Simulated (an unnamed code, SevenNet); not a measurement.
**Rock-salt LiH, elastic constant C11**

Reference value: 67.1 GPa (measured, temperature not stated, not corrected to a static lattice; as tabulated in Oses et al. (2018), arXiv:1811.08464).

Problem. What do SevenNet-0, LDA, PBE, PBEsol, r²SCAN, B3LYP (VWN-RPA form), HSE06, LC-ωPBE, PBE0, r²SCAN0, r²SCANh, Hartree–Fock give, and how far is each from the reference?

Solution. 
```json
[
 {"level (code)": "SevenNet-0", "value (GPa)": "59.1", "cell (Å³/atom)": "8.05", "difference (%)": "-11.9"},
 {"level (code)": "LDA (unnamed code)", "value (GPa)": "101", "cell (Å³/atom)": "7.46", "difference (%)": "+51"},
 {"level (code)": "PBE (unnamed code)", "value (GPa)": "82.9", "cell (Å³/atom)": "8.04", "difference (%)": "+24"},
 {"level (code)": "PBEsol (unnamed code)", "value (GPa)": "90.3", "cell (Å³/atom)": "7.88", "difference (%)": "+35"},
 {"level (code)": "r²SCAN (unnamed code)", "value (GPa)": "83.4", "cell (Å³/atom)": "8.03", "difference (%)": "+24"},
 {"level (code)": "B3LYP (VWN-RPA form) (unnamed code)", "value (GPa)": "75.8", "cell (Å³/atom)": "8.01", "difference (%)": "+13.0"},
 {"level (code)": "HSE06 (unnamed code)", "value (GPa)": "87.2", "cell (Å³/atom)": "7.92", "difference (%)": "+30"},
 {"level (code)": "LC-ωPBE (unnamed code)", "value (GPa)": "90.1", "cell (Å³/atom)": "8.00", "difference (%)": "+34"},
 {"level (code)": "PBE0 (unnamed code)", "value (GPa)": "87.0", "cell (Å³/atom)": "7.94", "difference (%)": "+30"},
 {"level (code)": "r²SCAN0 (unnamed code)", "value (GPa)": "86.5", "cell (Å³/atom)": "7.95", "difference (%)": "+29"},
 {"level (code)": "r²SCANh (unnamed code)", "value (GPa)": "84.6", "cell (Å³/atom)": "8.00", "difference (%)": "+26"},
 {"level (code)": "Hartree–Fock (unnamed code)", "value (GPa)": "63.8", "cell (Å³/atom)": "8.68", "difference (%)": "-4.9"}
]
```

The reference's temperature isn't stated, so close values are not ranked against it. Off by more than 25 %, or 35 % on the side where a correction would as a rule narrow the miss (bounds picked here): LDA (+51 %).

The reference isn't brought to a static lattice, while the calculations are for one, so the differences are not the levels' errors alone. A static lattice is as a rule stiffer than a warm one, by over a tenth in soft solids.  Each level is taken at its own relaxed cell. Cutoffs differ between the levels. The unnamed code's density-functional and Hartree–Fock values are scalar-relativistic unless marked +SOC, with PAW data made under PBE.

Machine-learned potentials (SevenNet-0) are trained on DFT data: a solid inside that data is no test of them.

Differences are worked out from the printed values.

The unnamed code is a first-principles code.
